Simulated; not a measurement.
**AlH3O (singlet): one geometry, many settings at distance Al1–O2 = 1.829 Å**

What do other methods and options give for AlH3O (singlet) at this geometry, and how long do they take?

Program: an electronic-structure code, Gaussian basis. Level of theory: the settings change from run to run. These are calculated values, not measurements.

23 further runs of the same task are left out: 2 for a mislabelled method, 10 for a known fault of the program, 7 that didn't finish, 4 set aside as unsound or not needed.

**1. The geometry**

The geometry derives from a PBE0/def2-TZVP stationary point (not a proven minimum). One bond is set to the value named and the two fragments are kept rigid.

5 atoms, charge 0, spin multiplicity 1.

Atoms are counted from 1 here; the program's logs count them from 0.

Bond lengths: Al1–O2 1.829 Å, Al1–H3 1.581 Å, Al1–H4 1.581 Å, O2–H5 0.944 Å. Angles: O2–Al1–H3 118.7°, O2–Al1–H4 118.7°, H3–Al1–H4 122.6°, Al1–O2–H5 180.0°.

Geometry (Å):

```xyz
5

Al    0.0000    0.0000    0.6635
O     0.0000    0.0000   -1.1655
H     0.0000    1.3868    1.4236
H     0.0000   -1.3868    1.4236
H     0.0000    0.0000   -2.1097
```

**2. MP2 on RHF/cc-pVDZ**

Contents of in.yaml:

```yaml
crystal:
  periodic: [false, false, false]
  atoms:
    - {symbol: Al, position_ang: [0.000000, 0.000000, 0.663541]}
    - {symbol: O, position_ang: [0.000000, 0.000000, -1.165459]}
    - {symbol: H, position_ang: [0.000000, 1.386849, 1.423552]}
    - {symbol: H, position_ang: [0.000000, -1.386849, 1.423552]}
    - {symbol: H, position_ang: [0.000000, 0.000000, -2.109684]}
basis:
  gaussian: {orbitals: cc-pVDZ}
magnetization: {spin_polarized: false}
correlation: {method: mp2, electrons: outside_noble_gas}
accuracy: high
output: {forces: true}
```

Started as:

```bash
dft run in.yaml --threads 1 --pin off --events-out ev --progress --plain --max-ram 2393MiB
```

What it wrote:

```text
Functional definition: HF
  name "HF"
  cite "Fock, Z. Phys. 61, 126 (1930) doi:10.1007/BF01340294"
  parent pbe
  exchange = exact_x
  correlation = 0
963 factors; integrals over basis functions are off by at most 3.4e-9 eV
mean field evaluation 1: about -8665.4373 eV, gradient 3.7e1 eV
mean field evaluation 2: about -8665.4412 eV, gradient 3.7e1 eV
mean field evaluation 4: about -8668.1396 eV, gradient 1.8e0 eV
mean field evaluation 8: about -8668.1549 eV, gradient 2.5e-4 eV
mean field -8668.15489643 eV, -318.5488169574 hartree, gradient 2.2e-8 eV, S^2 0.000000; 0 other end points of the search recorded, 0 dependent functions left out
6 core orbitals not correlated: weight in the atoms' cores, before any rotation towards them, 1.000 or more for the frozen orbitals, at most 0.000 for the correlated occupied ones
reference -8668.15489643 eV, -318.5488169574 hartree; 6, 6 occupied and 35, 35 virtual orbitals, 963 factors
second order -7.10249197 eV of doubles, -0.00000000 eV of singles
the calculation of the forces begins
mean field evaluation 16: about -8668.1549 eV, gradient 2.2e-8 eV
Total energy: -8675.25738840 eV, -318.8098287232 hartree
Atom 0 at     0.000000     0.000000     0.663541 Å, force     0.000000     0.000000    -2.829835 eV/Å
Atom 1 at     0.000000     0.000000    -1.165459 Å, force    -0.000000     0.000000     3.473325 eV/Å
Atom 2 at     0.000000     1.386849     1.423552 Å, force    -0.000000    -0.028680    -0.116895 eV/Å
Atom 3 at     0.000000    -1.386849     1.423552 Å, force    -0.000000     0.028680    -0.116895 eV/Å
Atom 4 at     0.000000     0.000000    -2.109684 Å, force     0.000000    -0.000000    -0.409701 eV/Å
Dipole moment:     0.000000    -0.000000    -0.110052 e Å
```

Wall time 0.96 s (1 thread of Arm Neoverse V2, shared host).

**3. MP2 on UHF/cc-pVDZ**

in.yaml, as its differences from that of step 2:

```diff
@@ -10,5 +10,4 @@
   gaussian: {orbitals: cc-pVDZ}
-magnetization: {spin_polarized: false}
-correlation: {method: mp2, electrons: outside_noble_gas}
-accuracy: high
+magnetization: {spin_polarized: true, initial_magnetization: 0}
+correlation: {method: mp2, electrons: valence}
 output: {forces: true}
```

Launched as before.

What it wrote, cut to the lines that bear on the results:

```text
Functional definition: HF
  name "HF"
  cite "Fock, Z. Phys. 61, 126 (1930) doi:10.1007/BF01340294"
  parent pbe
[...]
437 factors; integrals over basis functions are off by at most 1.4e-3 eV
[...]
mean field -8668.15478946 eV, -318.5488130264 hartree, gradient 2.8e-6 eV, S^2 0.000000; 0 other end points of the search recorded, 0 dependent functions left out
6 core orbitals not correlated: weight in the atoms' cores, before any rotation towards them, 1.000 or more for the frozen orbitals, at most 0.000 for the correlated occupied ones
reference -8668.15478946 eV, -318.5488130264 hartree; 6, 6 occupied and 35, 35 virtual orbitals, 437 factors
second order -7.10243853 eV of doubles, -0.00000000 eV of singles
[...]
Total energy: -8675.25722799 eV, -318.8098228283 hartree
Atom 0 at     0.000000     0.000000     0.663541 Å, force     0.000000    -0.000000    -2.829728 eV/Å
Atom 1 at     0.000000     0.000000    -1.165459 Å, force    -0.000000     0.000000     3.473174 eV/Å
Atom 2 at     0.000000     1.386849     1.423552 Å, force     0.000000    -0.028664    -0.116878 eV/Å
Atom 3 at     0.000000    -1.386849     1.423552 Å, force    -0.000000     0.028664    -0.116878 eV/Å
Atom 4 at     0.000000     0.000000    -2.109684 Å, force     0.000000     0.000000    -0.409691 eV/Å
Dipole moment:    -0.000000     0.000000    -0.110053 e Å
```

Run time: 0.42 s. Hardware: 1 thread of Arm Neoverse V2, shared host.

From the report: ⟨S²⟩ of the determinant 0.000 (pure singlet: 0.00).

**4. MP2 on RHF/cc-pVDZ**

in.yaml, as its differences from that of step 3:

```diff
@@ -10,4 +10,6 @@
   gaussian: {orbitals: cc-pVDZ}
-magnetization: {spin_polarized: true, initial_magnetization: 0}
-correlation: {method: mp2, electrons: valence}
+magnetization: {spin_polarized: false}
+hamiltonian: {pseudopotentials: {relativity: scalar}}
+correlation: {method: mp2, electrons: all}
+scf: {lower_state_search: off}
 output: {forces: true}
```

Same command.

What it wrote, cut to the lines that bear on the results:

```text
Functional definition: HF
  name "HF"
  cite "Fock, Z. Phys. 61, 126 (1930) doi:10.1007/BF01340294"
  parent pbe
[...]
437 factors; integrals over basis functions are off by at most 1.4e-3 eV
[...]
mean field -8680.20760678 eV, -318.9917458932 hartree, gradient 4.9e-7 eV, S^2 0.000000; 0 other end points of the search recorded, 0 dependent functions left out
reference -8680.20760678 eV, -318.9917458932 hartree; 12, 12 occupied and 35, 35 virtual orbitals, 437 factors
second order -7.31874251 eV of doubles, -0.00000000 eV of singles
[...]
Total energy: -8687.52634929 eV, -319.2607047196 hartree
Relativity: scalar
Atom 0 at     0.000000     0.000000     0.663541 Å, force     0.000000    -0.000000    -2.839362 eV/Å
Atom 1 at     0.000000     0.000000    -1.165459 Å, force     0.000000    -0.000000     3.467671 eV/Å
Atom 2 at     0.000000     1.386849     1.423552 Å, force     0.000000    -0.038524    -0.125901 eV/Å
Atom 3 at     0.000000    -1.386849     1.423552 Å, force    -0.000000     0.038524    -0.125901 eV/Å
Atom 4 at     0.000000     0.000000    -2.109684 Å, force    -0.000000     0.000000    -0.376507 eV/Å
Dipole moment:    -0.000000     0.000000    -0.108010 e Å
Checks for a lower state left out: starts, cluster_reference, orbital_swaps, neighbouring_geometries, increment
```

Wall time 0.36 s (1 thread of Arm Neoverse V2, shared host).

**5. CCSD/6-31G***

in.yaml, as its differences from that of step 4:

```diff
@@ -9,7 +9,5 @@
 basis:
-  gaussian: {orbitals: cc-pVDZ}
+  gaussian: {orbitals: "6-31G*"}
 magnetization: {spin_polarized: false}
-hamiltonian: {pseudopotentials: {relativity: scalar}}
-correlation: {method: mp2, electrons: all}
-scf: {lower_state_search: off}
-output: {forces: true}
+hamiltonian: {xc: {name: r2SCAN}}
+correlation: {method: ccsd, electrons: outside_noble_gas}
```

Same command.

What it wrote, cut to the lines that bear on the results:

```text
Functional definition: r2SCAN
  name "r2SCAN"
  cite "Furness, Kaplan, Ning, Perdew & Sun, J. Phys. Chem. Lett. 11, 8208 (2020) doi:10.1021/acs.jpclett.0c02405"
  cite "Furness, Kaplan, Ning, Perdew & Sun, J. Phys. Chem. Lett. 11, 9248 (2020) doi:10.1021/acs.jpclett.0c03077"
  parent r2scan
[...]
386 factors; integrals over basis functions are off by at most 7.7e-4 eV
[...]
mean field -8690.66359669 eV, -319.3759964349 hartree, gradient 1.1e-6 eV, S^2 0.000000; 1 other end points of the search recorded, 0 dependent functions left out
6 core orbitals not correlated: weight in the atoms' cores, before any rotation towards them, 1.000 or more for the frozen orbitals, at most 0.000 for the correlated occupied ones
reference -8667.11470399 eV, -318.5105905902 hartree; 6, 6 occupied and 28, 28 virtual orbitals, 386 factors
second order -6.74168954 eV of doubles, -0.20044313 eV of singles
cycle   1  -6.85682769 eV  change    8.0e-2 eV  update   8.6e-2
[...]
cycle   9  -7.14375050 eV  change    1.7e-7 eV  update   7.6e-6
Total energy: -8674.25845449 eV, -318.7731185788 hartree
```

Wall time 2 s (1 thread of Arm Neoverse V2, shared host).

From the report: correlation -7.1438 eV; T1 0.011; largest double amplitude 0.04. The orbitals are Kohn-Sham ones, so correlation energy and T1 don't compare with those on Hartree-Fock orbitals.

**6. CISD/cc-pVDZ**

in.yaml, as its differences from that of step 5:

```diff
@@ -9,5 +9,5 @@
 basis:
-  gaussian: {orbitals: "6-31G*"}
-magnetization: {spin_polarized: false}
-hamiltonian: {xc: {name: r2SCAN}}
-correlation: {method: ccsd, electrons: outside_noble_gas}
+  gaussian: {orbitals: cc-pVDZ, point_charges: [{charge: -0.50, position_ang: [4.603, -0.807, 0.443]}]}
+correlation: {active_space: {ras: {orbitals: [6, 0, 35], electrons: 12, max_holes: 2, max_particles: 2}, fixed_orbitals: true}}
+accuracy: high
+output: {forces: true}
```

Same command.

What it wrote, cut to the lines that bear on the results:

```text
Functional definition: HF
  name "HF"
  cite "Fock, Z. Phys. 61, 126 (1930) doi:10.1007/BF01340294"
  parent pbe
[...]
963 factors; integrals over basis functions are off by at most 3.4e-9 eV
[...]
mean field -8668.23055904 eV, -318.5515975069 hartree, gradient 2.1e-8 eV, S^2 0.000000; 0 other end points of the search recorded, 0 dependent functions left out
reference -8668.23055904 eV, -318.5515975069 hartree; 12, 12 occupied and 35, 35 virtual orbitals, 963 factors
state -8675.33524497 eV, -318.8126898992 hartree
[...]
Total energy: -8675.33524497 eV, -318.8126898992 hartree
Atom 0 at     0.000000     0.000000     0.663541 Å, force     0.407930    -0.084230    -2.930480 eV/Å
Atom 1 at     0.000000     0.000000    -1.165459 Å, force    -0.209814     0.038895     3.224818 eV/Å
Atom 2 at     0.000000     1.386849     1.423552 Å, force    -0.090512    -0.032791    -0.126846 eV/Å
Atom 3 at     0.000000    -1.386849     1.423552 Å, force    -0.121750     0.070049    -0.120301 eV/Å
Atom 4 at     0.000000     0.000000    -2.109684 Å, force     0.062992    -0.009898    -0.059903 eV/Å
Dipole moment:     0.062634    -0.012309    -0.075067 e Å
```

It took 2.3 s on 1 thread of Arm Neoverse V2, shared host.

From the report: 62,371 determinants.

**7. BCCD(T) on RHF/6-31G**

Contents of in.yaml:

```yaml
crystal:
  periodic: [false, false, false]
  atoms:
    - {symbol: Al, position_ang: [0.000000, 0.000000, 0.663541]}
    - {symbol: O, position_ang: [0.000000, 0.000000, -1.165459]}
    - {symbol: H, position_ang: [0.000000, 1.386849, 1.423552]}
    - {symbol: H, position_ang: [0.000000, -1.386849, 1.423552]}
    - {symbol: H, position_ang: [0.000000, 0.000000, -2.109684]}
basis:
  gaussian: {orbitals: 6-31G, point_charges: [{charge: -0.50, position_ang: [3.546, -0.291, 0.040]}]}
magnetization: {spin_polarized: false}
correlation: {method: bccd_t, electrons: outside_noble_gas}
```

Launched as before.

What it wrote, cut to the lines that bear on the results:

```text
Functional definition: HF
  name "HF"
  cite "Fock, Z. Phys. 61, 126 (1930) doi:10.1007/BF01340294"
  parent pbe
[...]
309 factors; integrals over basis functions are off by at most 3.1e-4 eV
[...]
mean field -8666.58987308 eV, -318.4913034100 hartree, gradient 1.7e-6 eV, S^2 0.000000; 0 other end points of the search recorded, 0 dependent functions left out
6 core orbitals not correlated: weight in the atoms' cores, before any rotation towards them, 1.000 or more for the frozen orbitals, at most 0.000 for the correlated occupied ones
reference -8666.58987308 eV, -318.4913034100 hartree; 6, 6 occupied and 16, 16 virtual orbitals, 309 factors
second order -4.42632780 eV of doubles, -0.00000000 eV of singles
cycle   1  -4.54916924 eV  change   -1.2e-1 eV  update   7.8e-2
[...]
cycle  10  -4.79629663 eV  change   -2.0e-6 eV  update   6.3e-6
perturbative correction -0.08875198 eV, -0.0032615750 hartree
Total energy: -8671.47492169 eV, -318.6708256352 hartree
```

Run time: 0.18 s. Hardware: 1 thread of Arm Neoverse V2, shared host.

From the report: correlation -4.8850 eV; largest double amplitude 0.05.

**8. CCSD on RHF/cc-pVDZ**

in.yaml, as its differences from that of step 7:

```diff
@@ -9,4 +9,5 @@
 basis:
-  gaussian: {orbitals: 6-31G, point_charges: [{charge: -0.50, position_ang: [3.546, -0.291, 0.040]}]}
+  gaussian: {orbitals: cc-pVDZ}
 magnetization: {spin_polarized: false}
-correlation: {method: bccd_t, electrons: outside_noble_gas}
+correlation: {method: ccsd, electrons: valence, diis_vectors: 4}
+scf: {lower_state_search: light}
```

Launched as before.

What it wrote, cut to the lines that bear on the results:

```text
Functional definition: HF
  name "HF"
  cite "Fock, Z. Phys. 61, 126 (1930) doi:10.1007/BF01340294"
  parent pbe
[...]
437 factors; integrals over basis functions are off by at most 1.4e-3 eV
[...]
mean field -8668.15478946 eV, -318.5488130264 hartree, gradient 4.8e-7 eV, S^2 0.000000; 0 other end points of the search recorded, 0 dependent functions left out
6 core orbitals not correlated: weight in the atoms' cores, before any rotation towards them, 1.000 or more for the frozen orbitals, at most 0.000 for the correlated occupied ones
reference -8668.15478946 eV, -318.5488130264 hartree; 6, 6 occupied and 35, 35 virtual orbitals, 437 factors
second order -7.10243856 eV of doubles, -0.00000000 eV of singles
cycle   1  -7.37363728 eV  change   -2.7e-1 eV  update   7.7e-2
[...]
cycle  11  -7.66793606 eV  change   -7.3e-6 eV  update   3.5e-6
Total energy: -8675.82272553 eV, -318.8306044793 hartree
```

Wall time 0.3 s (1 thread of Arm Neoverse V2, shared host).

From the report: correlation -7.6679 eV; T1 0.016; largest double amplitude 0.04.

**9. NEVPT2(4,3)/6-31G***

in.yaml, as its differences from that of step 8:

```diff
@@ -9,5 +9,3 @@
 basis:
-  gaussian: {orbitals: cc-pVDZ}
-magnetization: {spin_polarized: false}
-correlation: {method: ccsd, electrons: valence, diis_vectors: 4}
-scf: {lower_state_search: light}
+  gaussian: {orbitals: "6-31G*"}
+correlation: {method: sc_nevpt2, electrons: outside_noble_gas, active_space: {window: {electrons: 4, orbitals: 3}}}
```

The command is unchanged.

What it wrote, cut to the lines that bear on the results:

```text
Functional definition: HF
  name "HF"
  cite "Fock, Z. Phys. 61, 126 (1930) doi:10.1007/BF01340294"
  parent pbe
[...]
386 factors; integrals over basis functions are off by at most 7.7e-4 eV
[...]
mean field -8667.42833657 eV, -318.5221163752 hartree, gradient 2.2e-6 eV, S^2 0.000000; 0 other end points of the search recorded, 0 dependent functions left out
reference -8667.42833657 eV, -318.5221163752 hartree; 12, 12 occupied and 28, 28 virtual orbitals, 386 factors
state -8667.94751924 eV, -318.5411959861 hartree
state -8667.94751924 eV, -318.5411959861 hartree; corrected -8673.87359016 eV, -318.7589750757 hartree
state -8667.94731618 eV, -318.5411885240 hartree
state -8667.94731618 eV, -318.5411885240 hartree; corrected -8673.74863876 eV, -318.7543831964 hartree
state -8667.94751924 eV, -318.5411959861 hartree; corrected -8673.87359016 eV, -318.7589750757 hartree
state -8667.83521473 eV, -318.5370688718 hartree
state -8667.83521473 eV, -318.5370688718 hartree; corrected -8673.71563148 eV, -318.7531702013 hartree
state -8667.94751924 eV, -318.5411959861 hartree; corrected -8673.87359016 eV, -318.7589750757 hartree
[...]
Total energy: -8673.87359016 eV, -318.7589750757 hartree
```

It took 1.3 s on 1 thread of Arm Neoverse V2, shared host.

From the report: 9 determinants; active occupations 2.00, 1.98, 0.02.

**10. CCSDT/cc-pVDZ**

in.yaml, as its differences from that of step 9:

```diff
@@ -9,3 +9,7 @@
 basis:
-  gaussian: {orbitals: "6-31G*"}
-correlation: {method: sc_nevpt2, electrons: outside_noble_gas, active_space: {window: {electrons: 4, orbitals: 3}}}
+  gaussian: {orbitals: cc-pVDZ, fitting: {mean_field: def2-universal-jkfit}, point_charges: [{charge: 0.50, position_ang: [4.922, 0.272, 0.310]}]}
+magnetization: {spin_polarized: false}
+hamiltonian: {xc: {name: PBE}}
+correlation: {method: ccsdt, electrons: outside_noble_gas, diis_vectors: 1}
+scf: {lower_state_search: off}
+output: {forces: true}
```

Same command.

What it wrote, cut to the lines that bear on the results:

```text
Functional definition: PBE
  name "PBE"
  cite "Perdew, Burke & Ernzerhof, Phys. Rev. Lett. 77, 3865 (1996) doi:10.1103/PhysRevLett.77.3865"
  parent pbe
[...]
259 factors; integrals over basis functions are off by at most 4.0e-1 eV
[...]
mean field -8686.96368936 eV, -319.2400273486 hartree, gradient 6.3e-6 eV, S^2 0.000000; 0 other end points of the search recorded, 0 dependent functions left out
6 core orbitals not correlated: weight in the atoms' cores, before any rotation towards them, 1.000 or more for the frozen orbitals, at most 0.000 for the correlated occupied ones
reference -8667.51461447 eV, -318.5252870292 hartree; 6, 6 occupied and 35, 35 virtual orbitals, 259 factors
second order -7.55722987 eV of doubles, -0.38914487 eV of singles
cycle   1  -7.78330152 eV  change    1.5e-1 eV  update   1.1e-1
[...]
cycle  26  -8.32992255 eV  change   -8.2e-7 eV  update   1.1e-6
[...]
Total energy: -8675.84453701 eV, -318.8314060366 hartree
Atom 0 at     0.000000     0.000000     0.663541 Å, force    -0.325969    -0.022096    -2.823769 eV/Å
Atom 1 at     0.000000     0.000000    -1.165459 Å, force     0.187130     0.011018     3.499812 eV/Å
Atom 2 at     0.000000     1.386849     1.423552 Å, force     0.093314     0.033759    -0.103842 eV/Å
Atom 3 at     0.000000    -1.386849     1.423552 Å, force     0.084791    -0.023249    -0.102032 eV/Å
Atom 4 at     0.000000     0.000000    -2.109684 Å, force    -0.061612    -0.003069    -0.461243 eV/Å
Dipole moment:    -0.061977    -0.003698    -0.108727 e Å
Checks for a lower state left out: starts, cluster_reference, orbital_swaps, neighbouring_geometries, increment
```

Wall time 27 s (1 thread of Arm Neoverse V2, shared host); peak memory 0.31 GiB.

From the report: correlation -8.3299 eV; T1 0.022; largest double amplitude 0.04. The orbitals are Kohn-Sham ones, so correlation energy and T1 don't compare with those on Hartree-Fock orbitals.

**11. The runs in one table**

Where basis and cores are those of an earlier RCCSDT(Q)/cc-pVDZ run (-8675.9968 eV), and the state is the same kind, the miss against it is given.

```
                                                 level         correlated  functions  energy (eV)  from RCCSDT(Q) (meV)    time
                                    MP2 on RHF/cc-pVDZ  outside noble gas         47   -8675.2574                 739.4  0.96 s
                                    MP2 on UHF/cc-pVDZ            valence         47   -8675.2572                 739.6  0.42 s
                   MP2 on RHF/cc-pVDZ (relativity set)                all         47   -8687.5263                        0.36 s
                      CCSD/6-31G* (on r2SCAN orbitals)  outside noble gas         40   -8674.2585                           2 s
                  CISD/cc-pVDZ (beside a point charge)  outside noble gas         47   -8675.3352                         2.3 s
          BCCD(T) on RHF/6-31G (beside a point charge)  outside noble gas         28   -8671.4749                        0.18 s
                                   CCSD on RHF/cc-pVDZ            valence         47   -8675.8227                 174.1   0.3 s
                                    NEVPT2(4,3)/6-31G*  outside noble gas         40   -8673.8736                         1.3 s
CCSDT/cc-pVDZ (beside a point charge, on PBE orbitals)  outside noble gas         47   -8675.8445                          27 s
```

**12. Outcome**

```
quantity                                                         value
    runs                                                             9
quickest          BCCD(T) on RHF/6-31G (beside a point charge), 0.18 s
 slowest  CCSDT/cc-pVDZ (beside a point charge, on PBE orbitals), 27 s
```

Total energies in different bases, with other cores or another treatment of relativity can't be set against each other. CCSDT/cc-pVDZ (beside a point charge, on PBE orbitals) took 150 times as long as BCCD(T) on RHF/6-31G (beside a point charge); the jobs differ in more than the method. Among the correlated runs with a miss given, it spans +174 to +740 meV.
